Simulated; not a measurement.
SnO2 (rutile, space group No. 136) is relaxed with the unnamed program at the r²SCAN level (PAW). What lattice parameters of the conventional cell result?

a = 4.760 Å, c = 3.201 Å.

Give the free coordinates with the occupied sites.

In one choice of origin and axes:

```csv
atom,site,symmetry,x,y,z
Sn,2a,m.mm,0.0000,0.0000,0.0000
O,4f,m.2m,0.3059,0.3059,0.0000
```

Is it a metal or does it have a gap at this level?

A gap of 1.77 eV, direct.

Measured, for comparison: a (Å) 4.737 [room temperature; as given in Zenji Hiroi, Progress in Solid State Chemistry (2015), arXiv:1503.02262] against 4.760; c (Å) 3.186 [room temperature; as given in Zenji Hiroi, Progress in Solid State Chemistry (2015), arXiv:1503.02262] against 3.201. The calculation is for a static lattice.

Space group P4_2/mnm (rutile). Symmetry was held in the r²SCAN relaxation. Spin–orbit coupling is left out wherever it is not named.

Potentials: the later of the program's two PAW sets.
